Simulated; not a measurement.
# MgH2+ (doublet): inputs that go wrong at angle H2–Mg1–H3 = 104.1°

3 inputs are run for MgH2+ (doublet) as typed; the log has to tell whether the result can be used and what must change.

Method: the settings change from run to run; program: unnamed code, Gaussian basis.

38 further runs of the same task are left out: 33 that didn't finish, 5 set aside as unsound or not needed.

## Step 1: The geometry

The geometry derives from a PBE0/def2-TZVP stationary point (not a proven minimum). One angle is set to the value named; bond lengths are kept.

3 atoms, charge 1, spin multiplicity 2.

Atoms are counted from 1 here; the program's logs count them from 0.

Bond lengths: Mg1–H2 1.795 Å, Mg1–H3 1.795 Å. Angles: H2–Mg1–H3 104.1°.

## Step 2: Input 1

in.yaml

```yaml
crystal:
  periodic: [false, false, false]
  atoms:
    - {symbol: Mg, position_ang: [-0.084549, 0.000000, 0.000000]}
    - {symbol: H, position_ang: [1.019390, 0.000000, -1.415522]}
    - {symbol: H, position_ang: [1.019390, 0.000000, 1.415522]}
basis:
  gaussian: {orbitals: cc-pVQZ, fitting: {mean_field: def2-universal-jkfit}}
total_charge: 1
magnetization: {spin_polarized: false, initial_magnetization: 1}
correlation: {active_space: {ras: {orbitals: [1, 1, 112], electrons: 3, max_holes: 2, max_particles: 2}, fixed_orbitals: true}}
output: {forces: true}
```

Run with:

```bash
> dft run in.yaml --threads 1 --pin off --events-out ev --progress --plain --max-ram 2393MiB
```

The log of the run:

```text
Functional definition: HF
  name "HF"
  cite "Fock, Z. Phys. 61, 126 (1930) doi:10.1007/BF01340294"
  parent pbe
  exchange = exact_x
  correlation = 0
148 factors; integrals over basis functions are off by at most 8.2e0 eV
mean field evaluation 1: about -5452.7240 eV, gradient 5.7e0 eV
mean field evaluation 2: about -5452.9069 eV, gradient 1.4e0 eV
mean field evaluation 4: about -5452.9199 eV, gradient 7.1e-4 eV
mean field evaluation 8: about -5452.9199 eV, gradient 1.9e-4 eV
mean field evaluation 16: about -5453.1478 eV, gradient 2.2e-6 eV
mean field -5453.14777153 eV, -200.3994843274 hartree, gradient 2.2e-6 eV, S^2 0.750000; 3 other end points of the search recorded, 0 dependent functions left out
reference -5453.14777153 eV, -200.3994843274 hartree; 7, 6 occupied and 112, 113 virtual orbitals, 148 factors
Error: with the densities for the forces the run needs 12.59 GiB of the host's memory, and 2.33 GiB are given
refused for memory
```

It took 0.57 s on 1 thread of Arm Neoverse V1, shared host.

**Diagnosis.** The program refused it for memory. The method needs more than --max-ram allows. Cure: a smaller space or basis, or more memory.

## Step 3: Input 2

in.yaml

```yaml
crystal:
  periodic: [false, false, false]
  atoms:
    - {symbol: Mg, position_ang: [-0.044743, 0.000000, 0.000000]}
    - {symbol: H, position_ang: [0.539461, 0.000000, -0.749094]}
    - {symbol: H, position_ang: [0.539461, 0.000000, 0.749094]}
basis:
  gaussian: {orbitals: def2-SVP, fitting: {mean_field: def2-universal-jkfit}}
total_charge: 1
magnetization: {spin_polarized: false, initial_magnetization: 1}
correlation: {method: fic_mrcisd_q, electrons: outside_noble_gas, active_space: {window: {electrons: 1, orbitals: 2}}}
```

The command is unchanged.

The log of the run (excerpt; [...] marks lines left out):

```text
Functional definition: HF
  name "HF"
  cite "Fock, Z. Phys. 61, 126 (1930) doi:10.1007/BF01340294"
  parent pbe
[...]
148 factors; integrals over basis functions are off by at most 1.7e-1 eV
[...]
mean field -5434.44661734 eV, -199.7122295870 hartree, gradient 7.6e-7 eV, S^2 0.750000; 2 other end points of the search recorded, 0 dependent functions left out
reference -5434.44661734 eV, -199.7122295870 hartree; 7, 6 occupied and 21, 22 virtual orbitals, 148 factors
state -5434.44661734 eV, -199.7122295870 hartree
contracted CI cycle   1: correlation 0.00000000 eV, 0.0000000000 hartree, residual 8.29e0 eV
contracted CI cycle   2: correlation -1.39702161 eV, -0.0513395974 hartree, residual 1.57e0 eV
contracted CI cycle   3: correlation -1.45385606 eV, -0.0534282248 hartree, residual 4.26e-1 eV
contracted CI cycle   4: correlation -1.45827317 eV, -0.0535905506 hartree, residual 1.31e-1 eV
contracted CI cycle   5: correlation -1.45875488 eV, -0.0536082531 hartree, residual 3.26e-2 eV
contracted CI cycle   6: correlation -1.45878696 eV, -0.0536094320 hartree, residual 9.29e-3 eV
contracted CI cycle   7: correlation -1.45878995 eV, -0.0536095418 hartree, residual 2.85e-3 eV
contracted CI cycle   8: correlation -1.45879018 eV, -0.0536095504 hartree, residual 8.18e-4 eV
contracted CI cycle   9: correlation -1.45879021 eV, -0.0536095513 hartree, residual 2.96e-4 eV
state -5434.44661734 eV, -199.7122295870 hartree; corrected -5435.97469640 eV, -199.7683854565 hartree
WARN: 1 active orbitals are nearly empty or full. The corrections depend on them more than the energy does, and are more stable in an active space without them
Total energy: -5435.97469640 eV, -199.7683854565 hartree
```

It took 0.27 s on 1 thread of Arm Neoverse V1, shared host.

What is wrong: The run converged, which proves nothing about the input. The coordinates are scaled by the bohr-ångström factor. The shortest distance is 0.95 Å, against 1.80 Å in the geometry of step 1. Its energy belongs to another geometry. Fix: restore the coordinates in ångström.

## Step 4: Input 3

in.yaml

```yaml
crystal:
  periodic: [false, false, false]
  atoms:
    - {symbol: Mg, position_ang: [-0.084549, 0.000000, 0.000000]}
    - {symbol: H, position_ang: [1.019390, 0.000000, -1.415522]}
    - {symbol: H, position_ang: [1.019390, 0.000000, 1.415522]}
basis:
  gaussian: {orbitals: def2-SVPD}
total_charge: 1
magnetization: {spin_polarized: false, initial_magnetization: 1}
correlation: {method: mp4, electrons: outside_noble_gas}
output: {forces: true}
```

The command is unchanged.

The log of the run:

```text
Error: YAML parse error: error: line 11 column 23: unknown variant `mp4`, expected one of mp2, rpa, ccsd, ccsd_t, bccd, bccd_t, ccsdt, ccsdt_q, ccsdt_q_b, ccsdtq, fci, sc_nevpt2, fic_nevpt4_sd, fic_mrcisd_q, fic_mrcisd_q_relaxed
  --> <input>:11:23
   |
 9 | total_charge: 1
10 | magnetization: {spin_polarized: false, initial_magnetization: 1}
11 | correlation: {method: mp4, electrons: outside_noble_gas}
   |                       ^ unknown variant `mp4`, expected one of mp2, rpa, ccsd, ccsd_t, bccd, bccd_t, ccsdt, ccsdt_q, ccsdt_q_b, ccsdtq, fci, sc_nevpt2, fic_nevpt4_sd, fic_mrcisd_q, fic_mrcisd_q_relaxed
12 | output: {forces: true}
   |
```

Run time: 0.03 s. Hardware: 1 thread of Arm Neoverse V1, shared host.

Diagnosis: The run was refused. The method's name isn't one that the program knows. Cure: name one from the list in the message.

## Step 5: How the runs ended

```tsv
input	level	ended	cause	time
1	CISD/cc-pVQZ	out of memory	the method needs more than --max-ram allows	0.57 s
2	MRCISD+Q(1,2)/def2-SVP	converged	the coordinates are scaled by the bohr-ångström factor	0.27 s
3	'mp4'/def2-SVPD	refused	the method's name isn't one that the program knows	0.03 s
```

1 out of memory, 1 converged, 1 refused. The input that converges on a wrong geometry or spin is the dangerous one: no error points at it, so geometry and ⟨S²⟩ have to be checked.
